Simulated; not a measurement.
# C₄H₁₂Si: a spread of methods and bases, part 2 of 2

Gaussian basis; the settings change from run to run.

## (6) PBE-QIDH/pcseg-2

Set apart from the defaults: atoms shaken by 0.15 Å, a point charge of 0.50 e beside it.

in.yaml reads:

```yaml
crystal:
  periodic: [false, false, false]
  atoms:
    - {symbol: C, position_ang: [-0.884308, 0.170343, -1.242757]}
    - {symbol: C, position_ang: [0.009814, -0.147765, -0.136198]}
    - {symbol: C, position_ang: [1.359233, 0.738376, -0.277001]}
    - {symbol: C, position_ang: [0.137589, -1.564772, -0.244144]}
    - {symbol: Si, position_ang: [-0.778026, 0.402497, 1.777239]}
    - {symbol: H, position_ang: [-1.128238, 1.329254, -1.430710]}
    - {symbol: H, position_ang: [-0.333052, 0.116198, -2.315085]}
    - {symbol: H, position_ang: [-1.795830, -0.139734, -1.327576]}
    - {symbol: H, position_ang: [2.154047, 0.582885, 0.616884]}
    - {symbol: H, position_ang: [1.215921, 1.594475, -0.088091]}
    - {symbol: H, position_ang: [2.012973, 0.568368, -0.891272]}
    - {symbol: H, position_ang: [-0.850078, -2.209089, -0.305332]}
    - {symbol: H, position_ang: [1.048874, -1.907703, 0.917215]}
    - {symbol: H, position_ang: [0.914112, -1.839204, -0.902861]}
    - {symbol: H, position_ang: [-1.135367, 2.123098, 1.671847]}
    - {symbol: H, position_ang: [-2.173007, -0.184628, 1.328078]}
    - {symbol: H, position_ang: [-0.058371, -0.048013, 2.683671]}
basis:
  gaussian: {orbitals: pcseg-2, point_charges: [{charge: 0.50, position_ang: [6.774, -0.441, -0.730]}]}
hamiltonian: {xc: {name: PBE-QIDH}}
output: {forces: true}
```

Command:

```sh
dft run in.yaml --threads 4 --pin off --events-out ev --progress --plain --max-ram 11315MiB
```

The program printed, shortened:

```text
Functional definition: PBE-QIDH
  name "PBE-QIDH"
  cite "Brémond, Sancho-García, Pérez-Jiménez & Adamo, J. Chem. Phys. 141, 031101 (2014) doi:10.1063/1.4890314"
  cite "Perdew, Burke & Ernzerhof, Phys. Rev. Lett. 77, 3865 (1996) doi:10.1103/PhysRevLett.77.3865"
[...]
1833 factors; integrals over basis functions are off by at most 1.3e-3 eV
[...]
mean field -12195.21385414 eV, -448.1658429268 hartree, gradient 2.7e-6 eV, S^2 0.000000; 0 other end points of the search recorded, 0 dependent functions left out
9 core orbitals not correlated: weight in the atoms' cores, before any rotation towards them, 1.000 or more for the frozen orbitals, at most 0.000 for the correlated occupied ones
reference -12195.21387390 eV, -448.1658436528 hartree; 16, 16 occupied and 297, 297 virtual orbitals, 1833 factors
second order -26.22913368 eV of doubles, -0.00000000 eV of singles
[...]
Atom 7 at    -1.795830    -0.139734    -1.327576 Å, force    -5.156432    -3.024361    -0.045730 eV/Å
Atom 8 at     2.154047     0.582885     0.616884 Å, force    -2.122820    -0.485828    -0.922574 eV/Å
Atom 9 at     1.215921     1.594475    -0.088091 Å, force    -2.674578    12.063400     1.490426 eV/Å
Atom 10 at     2.012973     0.568368    -0.891272 Å, force     5.937997    -1.915562    -8.186295 eV/Å
Atom 11 at    -0.850078    -2.209089    -0.305332 Å, force     2.447633     1.394380     0.385524 eV/Å
Atom 12 at     1.048874    -1.907703     0.917215 Å, force    -3.039090     0.347279    -2.832579 eV/Å
Atom 13 at     0.914112    -1.839204    -0.902861 Å, force     0.184750    -0.588183    -1.500603 eV/Å
Atom 14 at    -1.135367     2.123098     1.671847 Å, force     0.935900    -2.839670     0.559748 eV/Å
Atom 15 at    -2.173007    -0.184628     1.328078 Å, force     1.102980     0.255809     1.418010 eV/Å
Atom 16 at    -0.058371    -0.048013     2.683671 Å, force     4.002775    -2.594768     5.630315 eV/Å
Dipole moment:    -0.045729     0.018598     0.064214 e Å
```

Run time: 29 s. Hardware: 4 threads of Arm Neoverse V1, shared host; peak memory 1.2 GiB.

Largest force 14.149 eV/Å, dipole 0.39 D.

## (7) wB97M-V/def2-SVP

This run has atoms shaken by 0.03 Å, finite nuclei, high accuracy.

in.yaml reads:

```yaml
crystal:
  periodic: [false, false, false]
  atoms:
    - {symbol: C, position_ang: [-0.772572, 0.419582, -1.187445]}
    - {symbol: C, position_ang: [0.030746, -0.020716, -0.052306]}
    - {symbol: C, position_ang: [1.387715, 0.621935, -0.161891]}
    - {symbol: C, position_ang: [0.215405, -1.554672, -0.090484]}
    - {symbol: Si, position_ang: [-0.816951, 0.507103, 1.486458]}
    - {symbol: H, position_ang: [-0.883661, 1.462891, -1.294106]}
    - {symbol: H, position_ang: [-0.226475, 0.131651, -2.261205]}
    - {symbol: H, position_ang: [-1.839931, -0.049642, -1.248521]}
    - {symbol: H, position_ang: [2.086760, 0.284354, 0.765742]}
    - {symbol: H, position_ang: [1.363826, 1.740400, -0.133698]}
    - {symbol: H, position_ang: [2.006233, 0.302453, -1.060391]}
    - {symbol: H, position_ang: [-0.767306, -2.121155, -0.097910]}
    - {symbol: H, position_ang: [0.797044, -1.873874, 0.737368]}
    - {symbol: H, position_ang: [0.708061, -1.835810, -1.055239]}
    - {symbol: H, position_ang: [-0.989356, 1.971143, 1.531362]}
    - {symbol: H, position_ang: [-2.151155, -0.176137, 1.574279]}
    - {symbol: H, position_ang: [-0.051849, 0.119931, 2.684551]}
basis:
  gaussian: {orbitals: def2-SVP, nuclear_model: gaussian}
hamiltonian: {xc: {name: wB97M-V}}
accuracy: high
```

The command is unchanged.

The program printed, shortened:

```text
Functional definition: wB97M-V
  name "wB97M-V"
  cite "Mardirossian & Head-Gordon, J. Chem. Phys. 144, 214110 (2016) doi:10.1063/1.4952647"
  cite "Becke, J. Chem. Phys. 107, 8554 (1997) doi:10.1063/1.475007"
  cite "Vydrov & Van Voorhis, J. Chem. Phys. 133, 244103 (2010) doi:10.1063/1.3521275"
  # Of w^i u^j: cxij and so on, Table III.
[...]
  gx(w, u) = 1 - cx + cx01*u + cx10*w
  gss(w, u) = css00 + css04*u^4 + css10*w + css20*w^2 + css43*w^4*u^3
  gos(w, u) = cos00 + cos10*w + (cos20 + cos21*u)*w^2 + (cos60 + cos61*u)*w^6
[...]
      + integral(e_c_pw_mod_opposite_spin*gos(b97_w_opposite, b97_u_opposite)) + vv10(b, c)
3374 factors; integrals over basis functions are off by at most 4.0e-9 eV
512 factors; integrals over basis functions are off by at most 2.5e-9 eV
[...]
mean field -12211.48432931 eV, -448.7637718609 hartree, gradient 9.9e-8 eV, S^2 0.000000; 0 other end points of the search recorded, 0 dependent functions left out
reference -12211.48433461 eV, -448.7637720555 hartree; 25, 25 occupied and 109, 109 virtual orbitals, 3374 factors
Total energy: -12211.48433461 eV, -448.7637720555 hartree
```

Run time: 46 s. Hardware: 4 threads of Arm Neoverse V1, shared host; peak memory 1.2 GiB.

## (8) revPBE/def2-mTZVPP

This run has unrestricted orbitals, D3(BJ) with three-body dispersion, relativity set to scalar.

in.yaml reads:

```yaml
crystal:
  periodic: [false, false, false]
  atoms:
    - {symbol: C, position_ang: [-0.781381, 0.407727, -1.293943]}
    - {symbol: C, position_ang: [0.049513, -0.030171, -0.088838]}
    - {symbol: C, position_ang: [1.424910, 0.633218, -0.140970]}
    - {symbol: C, position_ang: [0.208444, -1.549768, -0.095419]}
    - {symbol: Si, position_ang: [-0.834177, 0.495485, 1.499550]}
    - {symbol: H, position_ang: [-0.912994, 1.492987, -1.323640]}
    - {symbol: H, position_ang: [-0.283120, 0.110246, -2.224384]}
    - {symbol: H, position_ang: [-1.774061, -0.051156, -1.291069]}
    - {symbol: H, position_ang: [2.049905, 0.339300, 0.706967]}
    - {symbol: H, position_ang: [1.349849, 1.724258, -0.140785]}
    - {symbol: H, position_ang: [1.951603, 0.338911, -1.056642]}
    - {symbol: H, position_ang: [-0.758613, -2.059388, -0.062461]}
    - {symbol: H, position_ang: [0.801764, -1.899725, 0.753997]}
    - {symbol: H, position_ang: [0.720116, -1.871908, -1.010240]}
    - {symbol: H, position_ang: [-1.003424, 1.975220, 1.535121]}
    - {symbol: H, position_ang: [-2.181025, -0.136356, 1.578977]}
    - {symbol: H, position_ang: [-0.046311, 0.080919, 2.694082]}
basis:
  gaussian: {orbitals: def2-mTZVPP}
magnetization: {spin_polarized: true, initial_magnetization: 0}
hamiltonian: {xc: {name: revPBE}, dispersion: d3bjatm, pseudopotentials: {relativity: scalar}}
```

Launched as before.

The program printed:

```text
Functional definition: revPBE
  name "revPBE"
  cite "Zhang & Yang, Phys. Rev. Lett. 80, 890 (1998) doi:10.1103/PhysRevLett.80.890"
  cite "Perdew, Burke & Ernzerhof, Phys. Rev. Lett. 77, 3865 (1996) doi:10.1103/PhysRevLett.77.3865"
  parameter kappa = 1.245
  parameter beta = 0.06672455060314922
  exchange = pbe_x(kappa = kappa, mu = beta*pi^2/3)
  correlation = pbe_c(beta = beta)
1676 factors; their error is unknown
mean field evaluation 1: about -12219.4155 eV, gradient 5.9e1 eV
mean field evaluation 2: about -12174.1589 eV, gradient 1.1e2 eV
mean field evaluation 4: about -12235.8857 eV, gradient 9.1e0 eV
mean field evaluation 8: about -12236.2462 eV, gradient 8.1e-2 eV
mean field evaluation 16: about -12236.2066 eV, gradient 5.6e-5 eV
mean field -12236.20663462 eV, -449.6722998235 hartree, gradient 5.6e-5 eV, S^2 0.000000; 0 other end points of the search recorded, 0 dependent functions left out
reference -12236.20669246 eV, -449.6723019489 hartree; 25, 25 occupied and 138, 138 virtual orbitals, 1676 factors
Total energy: -12237.22726006 eV, -449.7098071166 hartree
Relativity: scalar
```

It took 3 s on 4 threads of Arm Neoverse V1, shared host; peak memory 0.27 GiB.

⟨S²⟩ 0.000.

## (9) SPW92/aug-cc-pVDZ

This run has unrestricted orbitals, high accuracy.

Edit in.yaml of step 8 so:

```diff
@@ -21,4 +21,6 @@
 basis:
-  gaussian: {orbitals: def2-mTZVPP}
+  gaussian: {orbitals: aug-cc-pVDZ}
 magnetization: {spin_polarized: true, initial_magnetization: 0}
-hamiltonian: {xc: {name: revPBE}, dispersion: d3bjatm, pseudopotentials: {relativity: scalar}}
+hamiltonian: {xc: {name: SPW92}}
+accuracy: high
+output: {forces: true}
```

Launched as before.

The program printed, shortened:

```text
Functional definition: SPW92
  name "SPW92"
  cite "Dirac, Proc. Camb. Phil. Soc. 26, 376 (1930) doi:10.1017/S0305004100016108"
  cite "Slater, Phys. Rev. 81, 385 (1951) doi:10.1103/PhysRev.81.385"
  cite "Perdew & Wang, Phys. Rev. B 45, 13244 (1992) doi:10.1103/PhysRevB.45.13244"
[...]
4466 factors; integrals over basis functions are off by at most 3.7e-9 eV
[...]
mean field -12147.90358381 eV, -446.4272225603 hartree, gradient 8.2e-8 eV, S^2 0.000000; 0 other end points of the search recorded, 0 dependent functions left out
[...]
reference -12147.90359408 eV, -446.4272229376 hartree; 25, 25 occupied and 202, 202 virtual orbitals, 4466 factors
Total energy: -12147.90359408 eV, -446.4272229376 hartree
Atom 0 at    -0.781381     0.407727    -1.293943 Å, force     0.345096    -0.179768     0.607487 eV/Å
[...]
Atom 7 at    -1.774061    -0.051156    -1.291069 Å, force    -0.492597    -0.240652     0.013507 eV/Å
Atom 8 at     2.049905     0.339300     0.706967 Å, force     0.302123    -0.159563     0.428825 eV/Å
Atom 9 at     1.349849     1.724258    -0.140785 Å, force    -0.054351     0.545565    -0.002916 eV/Å
Atom 10 at     1.951603     0.338911    -1.056642 Å, force     0.236787    -0.165716    -0.466416 eV/Å
Atom 11 at    -0.758613    -2.059388    -0.062461 Å, force    -0.492534    -0.240677     0.013292 eV/Å
Atom 12 at     0.801764    -1.899725     0.753997 Å, force     0.302033    -0.159240     0.428925 eV/Å
Atom 13 at     0.720116    -1.871908    -1.010240 Å, force     0.257359    -0.129112    -0.467071 eV/Å
Atom 14 at    -1.003424     1.975220     1.535121 Å, force    -0.036014     0.388070    -0.006754 eV/Å
Atom 15 at    -2.181025    -0.136356     1.578977 Å, force    -0.348965    -0.173479     0.004811 eV/Å
Atom 16 at    -0.046311     0.080919     2.694082 Å, force     0.218310    -0.115455     0.301790 eV/Å
Dipole moment:     0.080201    -0.047728    -0.144236 e Å
```

Wall time 20 s (4 threads of Arm Neoverse V1, shared host); peak memory 1.7 GiB.

Largest force 0.722 eV/Å, dipole 0.83 D, ⟨S²⟩ 0.000.

## (10) All runs side by side

| level | charge | multiplicity | geometry | functions | energy (eV) | time |
| --- | --- | --- | --- | --- | --- | --- |
| PBE0/def2-TZVP | 0 | 1 | relaxed, point charge | 233 | -12215.093 | 8 s |
| revPBE/x2c-TZVPPall | 0 | 1 | relaxed | 334 | -12239.594 | 4 s |
| wB97X-V/ANO-RCC-VTZP | 0 | 3 | relaxed | 322 | -12232.328 | 2.7 min |
| CAM-B3LYP/def2-mTZVPP | 0 | 1 | relaxed | 163 | -12220.899 | 2.3 s |
| PBE-QIDH/pcseg-2 | 0 | 1 | shaken, point charge | 322 | -12203.957 | 29 s |
| wB97M-V/def2-SVP | 0 | 1 | shaken | 134 | -12211.484 | 46 s |
| revPBE/def2-mTZVPP | 0 | 1 | relaxed | 163 | -12237.227 | 3 s |
| SPW92/aug-cc-pVDZ | 0 | 1 | relaxed | 227 | -12147.904 | 20 s |

## (11) Results

The summary covers parts 1 to 2.

| quantity | value |
| --- | --- |
| runs | 8 |
| quickest | CAM-B3LYP/def2-mTZVPP, 2.3 s |
| slowest | wB97X-V/ANO-RCC-VTZP, 2.7 min |
| spread of total energies, same state and geometry | 91.7 eV |

In words: wB97X-V/ANO-RCC-VTZP took 72 times as long as CAM-B3LYP/def2-mTZVPP. The jobs differ in tasks and options as well as level. The totals spread over 92 eV; they can't be compared across methods or bases. Some of these runs are scalar-relativistic and others not, which shifts the totals of all-electron atoms past neon by several eV an atom and more; core potentials, where a basis has them, take the core out of the total altogether. At the PBE0-D4/def2-TZVP geometry and in the same state, the sound runs without point charges leave forces up to 0.72 eV/Å (SPW92/aug-cc-pVDZ).
